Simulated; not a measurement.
**AlH3O (triplet): B3LYP, r2SCAN0, CAM-B3LYP over a scan of the distance Al1–H4 along a hydrogen transfer, cc-pVDZ**

How well do these functionals follow the top wave-function level for AlH3O (triplet) over a scan of the distance Al1–H4 along a hydrogen transfer?

Computed with an electronic-structure code, Gaussian basis. Level: cc-pVDZ, all electrons in the functionals.

The runs, in order: B3LYP, r2SCAN0, CAM-B3LYP, at 1.475 Å; 1.586 Å; 1.692 Å; 1.799 Å; 1.905 Å; 2.012 Å; 2.118 Å; 2.225 Å; 2.331 Å.

13 further runs of the same task are left out: 9 for a known fault of the program, 4 that didn't finish.

## 1. The system

The geometry derives from fragments relaxed apart (PBE0/def2-TZVP) and kept rigid, so it is no stationary point. A hydrogen atom is moved between rigid fragments.

5 atoms, charge 0, spin multiplicity 3.

Atoms are counted from 1 here; the program's logs count them from 0.

Bond lengths: Al1–H2 1.586 Å, Al1–H3 1.586 Å, Al1–H4 1.586 Å. Angles: H2–Al1–H3 120.0°, H2–Al1–H4 120.0°, H3–Al1–H4 120.0°.

As a file:

```xyz
5
AlH3O
Al   -1.15497    0.00000    0.00000
H    -1.94789    1.37338    0.00000
H    -1.94789   -1.37338    0.00000
H     0.43088    0.00000    0.00000
O     2.16603    0.00000    0.00000
```

No dispersion term is added. B3LYP takes the VWN-RPA correlation.

The geometry shown and the zero of energy belong to the point 1.586 Å. The yardstick, UCCSDT(Q), and other wave-function levels (R restricted, U unrestricted, valence and pair active spaces) come from earlier runs.

## 2. B3LYP, 1.475 Å

in.yaml

```yaml
crystal:
  periodic: [false, false, false]
  atoms:
    - {symbol: Al, position_ang: [-1.152539, 0.000000, 0.000000]}
    - {symbol: H, position_ang: [-1.945463, 1.373384, 0.000000]}
    - {symbol: H, position_ang: [-1.945463, -1.373384, 0.000000]}
    - {symbol: H, position_ang: [0.322461, 0.000000, 0.000000]}
    - {symbol: O, position_ang: [2.168461, 0.000000, 0.000000]}
basis:
  gaussian: {orbitals: cc-pVDZ}
magnetization: {spin_polarized: true, initial_magnetization: 2}
hamiltonian: {xc: {name: B3LYP}}
```

Run with:

```bash
dft run in.yaml --threads 1 --pin off --events-out ev --progress --plain --max-ram 2393MiB
```

The program printed, shortened:

```text
Functional definition: B3LYP
  name "B3LYP"
  cite "Stephens, Devlin, Chabalowski & Frisch, J. Phys. Chem. 98, 11623 (1994) doi:10.1021/j100096a001"
  cite "Becke, Phys. Rev. A 38, 3098 (1988) doi:10.1103/PhysRevA.38.3098"
  cite "Lee, Yang & Parr, Phys. Rev. B 37, 785 (1988) doi:10.1103/PhysRevB.37.785"
  cite "Vosko, Wilk & Nusair, Can. J. Phys. 58, 1200 (1980) doi:10.1139/p80-159"
[...]
435 factors; integrals over basis functions are off by at most 1.1e-3 eV
[...]
mean field -8688.19011749 eV, -319.2850977510 hartree, gradient 9.6e-6 eV, S^2 2.003795; 3 other end points of the search recorded, 0 dependent functions left out
reference -8688.19033815 eV, -319.2851058602 hartree; 13, 11 occupied and 34, 36 virtual orbitals, 435 factors
Total energy: -8688.19033815 eV, -319.2851058602 hartree
```

Wall time 15 s (1 thread of Arm Neoverse V1, shared host).

From the report: ⟨S²⟩ of the determinant 2.004 (pure triplet: 2.00).

## 3. B3LYP, 1.586 Å

in.yaml

```yaml
crystal:
  periodic: [false, false, false]
  atoms:
    - {symbol: Al, position_ang: [-1.154968, 0.000000, 0.000000]}
    - {symbol: H, position_ang: [-1.947891, 1.373384, 0.000000]}
    - {symbol: H, position_ang: [-1.947891, -1.373384, 0.000000]}
    - {symbol: H, position_ang: [0.430880, 0.000000, 0.000000]}
    - {symbol: O, position_ang: [2.166032, 0.000000, 0.000000]}
basis:
  gaussian: {orbitals: cc-pVDZ}
magnetization: {spin_polarized: true, initial_magnetization: 2}
hamiltonian: {xc: {name: B3LYP}}
```

The command is unchanged.

The program printed, shortened:

```text
Functional definition: B3LYP
  name "B3LYP"
  cite "Stephens, Devlin, Chabalowski & Frisch, J. Phys. Chem. 98, 11623 (1994) doi:10.1021/j100096a001"
  cite "Becke, Phys. Rev. A 38, 3098 (1988) doi:10.1103/PhysRevA.38.3098"
  cite "Lee, Yang & Parr, Phys. Rev. B 37, 785 (1988) doi:10.1103/PhysRevB.37.785"
  cite "Vosko, Wilk & Nusair, Can. J. Phys. 58, 1200 (1980) doi:10.1139/p80-159"
[...]
435 factors; integrals over basis functions are off by at most 1.2e-3 eV
[...]
mean field -8688.32206284 eV, -319.2899466533 hartree, gradient 1.6e-6 eV, S^2 2.005033; 3 other end points of the search recorded, 0 dependent functions left out
reference -8688.32228253 eV, -319.2899547266 hartree; 13, 11 occupied and 34, 36 virtual orbitals, 435 factors
Total energy: -8688.32228253 eV, -319.2899547266 hartree
```

It took 20 s on 1 thread of Arm Neoverse V1, shared host.

From the report: ⟨S²⟩ of the determinant 2.005 (pure triplet: 2.00).

## 4. B3LYP, 1.692 Å

in.yaml

```yaml
crystal:
  periodic: [false, false, false]
  atoms:
    - {symbol: Al, position_ang: [-1.157293, 0.000000, 0.000000]}
    - {symbol: H, position_ang: [-1.950217, 1.373384, 0.000000]}
    - {symbol: H, position_ang: [-1.950217, -1.373384, 0.000000]}
    - {symbol: H, position_ang: [0.534707, 0.000000, 0.000000]}
    - {symbol: O, position_ang: [2.163707, 0.000000, 0.000000]}
basis:
  gaussian: {orbitals: cc-pVDZ}
magnetization: {spin_polarized: true, initial_magnetization: 2}
hamiltonian: {xc: {name: B3LYP}}
```

Same command.

The program printed, shortened:

```text
Functional definition: B3LYP
  name "B3LYP"
  cite "Stephens, Devlin, Chabalowski & Frisch, J. Phys. Chem. 98, 11623 (1994) doi:10.1021/j100096a001"
  cite "Becke, Phys. Rev. A 38, 3098 (1988) doi:10.1103/PhysRevA.38.3098"
  cite "Lee, Yang & Parr, Phys. Rev. B 37, 785 (1988) doi:10.1103/PhysRevB.37.785"
  cite "Vosko, Wilk & Nusair, Can. J. Phys. 58, 1200 (1980) doi:10.1139/p80-159"
[...]
435 factors; integrals over basis functions are off by at most 1.5e-3 eV
[...]
mean field -8688.32619510 eV, -319.2900985109 hartree, gradient 1.8e-6 eV, S^2 2.007123; 2 other end points of the search recorded, 0 dependent functions left out
reference -8688.32641549 eV, -319.2901066100 hartree; 13, 11 occupied and 34, 36 virtual orbitals, 435 factors
Total energy: -8688.32641549 eV, -319.2901066100 hartree
```

It took 11 s on 1 thread of Arm Neoverse V1, shared host.

From the report: ⟨S²⟩ of the determinant 2.007 (pure triplet: 2.00).

From 1.586 Å: -0.004 eV.

## 5. B3LYP, 1.799 Å

in.yaml

```yaml
crystal:
  periodic: [false, false, false]
  atoms:
    - {symbol: Al, position_ang: [-1.159638, 0.000000, 0.000000]}
    - {symbol: H, position_ang: [-1.952561, 1.373384, 0.000000]}
    - {symbol: H, position_ang: [-1.952561, -1.373384, 0.000000]}
    - {symbol: H, position_ang: [0.639362, 0.000000, 0.000000]}
    - {symbol: O, position_ang: [2.161362, 0.000000, 0.000000]}
basis:
  gaussian: {orbitals: cc-pVDZ}
magnetization: {spin_polarized: true, initial_magnetization: 2}
hamiltonian: {xc: {name: B3LYP}}
```

Same command.

The program printed, shortened:

```text
Functional definition: B3LYP
  name "B3LYP"
  cite "Stephens, Devlin, Chabalowski & Frisch, J. Phys. Chem. 98, 11623 (1994) doi:10.1021/j100096a001"
  cite "Becke, Phys. Rev. A 38, 3098 (1988) doi:10.1103/PhysRevA.38.3098"
  cite "Lee, Yang & Parr, Phys. Rev. B 37, 785 (1988) doi:10.1103/PhysRevB.37.785"
  cite "Vosko, Wilk & Nusair, Can. J. Phys. 58, 1200 (1980) doi:10.1139/p80-159"
[...]
435 factors; integrals over basis functions are off by at most 1.8e-3 eV
[...]
mean field -8688.29069805 eV, -319.2887940183 hartree, gradient 7.7e-6 eV, S^2 2.010460; 2 other end points of the search recorded, 0 dependent functions left out
reference -8688.29091795 eV, -319.2888020994 hartree; 13, 11 occupied and 34, 36 virtual orbitals, 435 factors
Total energy: -8688.29091795 eV, -319.2888020994 hartree
```

Wall time 3.9 s (1 thread of Arm Neoverse V1, shared host).

From the report: ⟨S²⟩ of the determinant 2.010 (pure triplet: 2.00).

From 1.586 Å: +0.031 eV.

## 6. B3LYP, 1.905 Å

in.yaml

```yaml
crystal:
  periodic: [false, false, false]
  atoms:
    - {symbol: Al, position_ang: [-1.161960, 0.000000, 0.000000]}
    - {symbol: H, position_ang: [-1.954884, 1.373384, 0.000000]}
    - {symbol: H, position_ang: [-1.954884, -1.373384, 0.000000]}
    - {symbol: H, position_ang: [0.743040, 0.000000, 0.000000]}
    - {symbol: O, position_ang: [2.159040, 0.000000, 0.000000]}
basis:
  gaussian: {orbitals: cc-pVDZ}
magnetization: {spin_polarized: true, initial_magnetization: 2}
hamiltonian: {xc: {name: B3LYP}}
```

The command is unchanged.

The program printed, shortened:

```text
Functional definition: B3LYP
  name "B3LYP"
  cite "Stephens, Devlin, Chabalowski & Frisch, J. Phys. Chem. 98, 11623 (1994) doi:10.1021/j100096a001"
  cite "Becke, Phys. Rev. A 38, 3098 (1988) doi:10.1103/PhysRevA.38.3098"
  cite "Lee, Yang & Parr, Phys. Rev. B 37, 785 (1988) doi:10.1103/PhysRevB.37.785"
  cite "Vosko, Wilk & Nusair, Can. J. Phys. 58, 1200 (1980) doi:10.1139/p80-159"
[...]
437 factors; integrals over basis functions are off by at most 1.8e-3 eV
[...]
mean field -8688.29275622 eV, -319.2888696549 hartree, gradient 2.6e-6 eV, S^2 2.013396; 2 other end points of the search recorded, 0 dependent functions left out
reference -8688.29297602 eV, -319.2888777322 hartree; 13, 11 occupied and 34, 36 virtual orbitals, 437 factors
Total energy: -8688.29297602 eV, -319.2888777322 hartree
```

Run time: 3.7 s. Hardware: 1 thread of Arm Neoverse V1, shared host.

From the report: ⟨S²⟩ of the determinant 2.013 (pure triplet: 2.00).

From 1.586 Å: +0.029 eV.

## 7. B3LYP, 2.012 Å

in.yaml

```yaml
crystal:
  periodic: [false, false, false]
  atoms:
    - {symbol: Al, position_ang: [-1.164304, 0.000000, 0.000000]}
    - {symbol: H, position_ang: [-1.957228, 1.373384, 0.000000]}
    - {symbol: H, position_ang: [-1.957228, -1.373384, 0.000000]}
    - {symbol: H, position_ang: [0.847696, 0.000000, 0.000000]}
    - {symbol: O, position_ang: [2.156696, 0.000000, 0.000000]}
basis:
  gaussian: {orbitals: cc-pVDZ}
magnetization: {spin_polarized: true, initial_magnetization: 2}
hamiltonian: {xc: {name: B3LYP}}
```

The command is unchanged.

The program printed, shortened:

```text
Functional definition: B3LYP
  name "B3LYP"
  cite "Stephens, Devlin, Chabalowski & Frisch, J. Phys. Chem. 98, 11623 (1994) doi:10.1021/j100096a001"
  cite "Becke, Phys. Rev. A 38, 3098 (1988) doi:10.1103/PhysRevA.38.3098"
  cite "Lee, Yang & Parr, Phys. Rev. B 37, 785 (1988) doi:10.1103/PhysRevB.37.785"
  cite "Vosko, Wilk & Nusair, Can. J. Phys. 58, 1200 (1980) doi:10.1139/p80-159"
[...]
439 factors; integrals over basis functions are off by at most 1.4e-3 eV
[...]
mean field -8688.39673688 eV, -319.2926908735 hartree, gradient 4.2e-6 eV, S^2 2.012839; 1 other end points of the search recorded, 0 dependent functions left out
reference -8688.39695742 eV, -319.2926989783 hartree; 13, 11 occupied and 34, 36 virtual orbitals, 439 factors
Total energy: -8688.39695742 eV, -319.2926989783 hartree
```

Run time: 3.8 s. Hardware: 1 thread of Arm Neoverse V1, shared host.

From the report: ⟨S²⟩ of the determinant 2.013 (pure triplet: 2.00).

From 1.586 Å: -0.075 eV.

## 8. B3LYP, 2.118 Å

in.yaml

```yaml
crystal:
  periodic: [false, false, false]
  atoms:
    - {symbol: Al, position_ang: [-1.166627, 0.000000, 0.000000]}
    - {symbol: H, position_ang: [-1.959551, 1.373384, 0.000000]}
    - {symbol: H, position_ang: [-1.959550, -1.373384, 0.000000]}
    - {symbol: H, position_ang: [0.951373, 0.000000, 0.000000]}
    - {symbol: O, position_ang: [2.154373, 0.000000, 0.000000]}
basis:
  gaussian: {orbitals: cc-pVDZ}
magnetization: {spin_polarized: true, initial_magnetization: 2}
hamiltonian: {xc: {name: B3LYP}}
```

Launched as before.

The program printed, shortened:

```text
Functional definition: B3LYP
  name "B3LYP"
  cite "Stephens, Devlin, Chabalowski & Frisch, J. Phys. Chem. 98, 11623 (1994) doi:10.1021/j100096a001"
  cite "Becke, Phys. Rev. A 38, 3098 (1988) doi:10.1103/PhysRevA.38.3098"
  cite "Lee, Yang & Parr, Phys. Rev. B 37, 785 (1988) doi:10.1103/PhysRevB.37.785"
  cite "Vosko, Wilk & Nusair, Can. J. Phys. 58, 1200 (1980) doi:10.1139/p80-159"
[...]
439 factors; integrals over basis functions are off by at most 1.0e-3 eV
[...]
mean field -8688.61181019 eV, -319.3005946719 hartree, gradient 1.5e-6 eV, S^2 2.009095; 2 other end points of the search recorded, 0 dependent functions left out
reference -8688.61203236 eV, -319.3006028366 hartree; 13, 11 occupied and 34, 36 virtual orbitals, 439 factors
Total energy: -8688.61203236 eV, -319.3006028366 hartree
```

It took 14 s on 1 thread of Arm Neoverse V1, shared host.

From the report: ⟨S²⟩ of the determinant 2.009 (pure triplet: 2.00).

From 1.586 Å: -0.290 eV.

## 9. B3LYP, 2.225 Å

in.yaml

```yaml
crystal:
  periodic: [false, false, false]
  atoms:
    - {symbol: Al, position_ang: [-1.168971, 0.000000, 0.000000]}
    - {symbol: H, position_ang: [-1.961895, 1.373384, 0.000000]}
    - {symbol: H, position_ang: [-1.961895, -1.373384, 0.000000]}
    - {symbol: H, position_ang: [1.056029, 0.000000, 0.000000]}
    - {symbol: O, position_ang: [2.152029, 0.000000, 0.000000]}
basis:
  gaussian: {orbitals: cc-pVDZ}
magnetization: {spin_polarized: true, initial_magnetization: 2}
hamiltonian: {xc: {name: B3LYP}}
```

Launched as before.

The program printed, shortened:

```text
Functional definition: B3LYP
  name "B3LYP"
  cite "Stephens, Devlin, Chabalowski & Frisch, J. Phys. Chem. 98, 11623 (1994) doi:10.1021/j100096a001"
  cite "Becke, Phys. Rev. A 38, 3098 (1988) doi:10.1103/PhysRevA.38.3098"
  cite "Lee, Yang & Parr, Phys. Rev. B 37, 785 (1988) doi:10.1103/PhysRevB.37.785"
  cite "Vosko, Wilk & Nusair, Can. J. Phys. 58, 1200 (1980) doi:10.1139/p80-159"
[...]
437 factors; integrals over basis functions are off by at most 2.0e-3 eV
[...]
mean field -8688.86436493 eV, -319.3098758874 hartree, gradient 2.0e-6 eV, S^2 2.005754; 2 other end points of the search recorded, 0 dependent functions left out
reference -8688.86458905 eV, -319.3098841235 hartree; 13, 11 occupied and 34, 36 virtual orbitals, 437 factors
Total energy: -8688.86458905 eV, -319.3098841235 hartree
```

It took 13 s on 1 thread of Arm Neoverse V1, shared host.

From the report: ⟨S²⟩ of the determinant 2.006 (pure triplet: 2.00).

From 1.586 Å: -0.542 eV.

## 10. B3LYP, 2.331 Å

in.yaml

```yaml
crystal:
  periodic: [false, false, false]
  atoms:
    - {symbol: Al, position_ang: [-1.171294, 0.000000, 0.000000]}
    - {symbol: H, position_ang: [-1.964217, 1.373384, 0.000000]}
    - {symbol: H, position_ang: [-1.964217, -1.373384, 0.000000]}
    - {symbol: H, position_ang: [1.159706, 0.000000, 0.000000]}
    - {symbol: O, position_ang: [2.149706, 0.000000, 0.000000]}
basis:
  gaussian: {orbitals: cc-pVDZ}
magnetization: {spin_polarized: true, initial_magnetization: 2}
hamiltonian: {xc: {name: B3LYP}}
```

The command is unchanged.

The program printed, shortened:

```text
Functional definition: B3LYP
  name "B3LYP"
  cite "Stephens, Devlin, Chabalowski & Frisch, J. Phys. Chem. 98, 11623 (1994) doi:10.1021/j100096a001"
  cite "Becke, Phys. Rev. A 38, 3098 (1988) doi:10.1103/PhysRevA.38.3098"
  cite "Lee, Yang & Parr, Phys. Rev. B 37, 785 (1988) doi:10.1103/PhysRevB.37.785"
  cite "Vosko, Wilk & Nusair, Can. J. Phys. 58, 1200 (1980) doi:10.1139/p80-159"
[...]
437 factors; integrals over basis functions are off by at most 1.4e-3 eV
[...]
mean field -8688.97456648 eV, -319.3139257195 hartree, gradient 9.6e-6 eV, S^2 2.004066; 2 other end points of the search recorded, 0 dependent functions left out
reference -8688.97479211 eV, -319.3139340113 hartree; 13, 11 occupied and 34, 36 virtual orbitals, 437 factors
Total energy: -8688.97479211 eV, -319.3139340113 hartree
```

Run time: 14 s. Hardware: 1 thread of Arm Neoverse V1, shared host.

From the report: ⟨S²⟩ of the determinant 2.004 (pure triplet: 2.00).

From 1.586 Å: -0.653 eV.

[end of part 1 of 3]
